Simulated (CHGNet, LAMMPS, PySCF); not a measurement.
Cohesive energy of rock-salt NaCl: levels of theory against measurement

Reference value: 3.34 eV/atom (measured, static lattice: zero-point vibration energy added; as tabulated in Mejia-Rodriguez and Trickey (2018), arXiv:1807.09216).

```tsv
level (code)	value (eV/atom)	cell (Å³/atom)	error (eV/atom)
EIM (LAMMPS)	3.31	22.32	-0.03
CHGNet-r²SCAN	3.37	21.80	+0.03
PBE (PySCF)	3.11 ± 0.04	23.13	-0.23
Hartree–Fock (PySCF)	2.60 ± 0.04	23.85	-0.74
CCSD(T) (PySCF)	3.35 ± 0.1	22.05	+0.01
```

Leaving aside EIM (such potentials are often fitted to it), CHGNet-r²SCAN (doubt noted below): Closest of the ranked levels: CCSD(T) (+0.01 eV/atom). Among them Hartree–Fock (-0.74 eV/atom) misses by most. Within 0.5 eV/atom: PBE, CCSD(T).

A ± on a computed value is a rough bar: the spread of its extrapolation, a floor set from checks against published values, or a statistical error. CHGNet-r²SCAN: free atoms can lie outside what these potentials were trained on. Each level is taken at its own relaxed cell.

Empirical potentials (EIM) are fitted to chosen data: where that held the value shown, agreement is built in, and what lay outside the fit can be far off. Machine-learned potentials (CHGNet-r²SCAN) are trained on DFT data: a solid inside that data is no test of them.

Differences are worked out from the printed values.
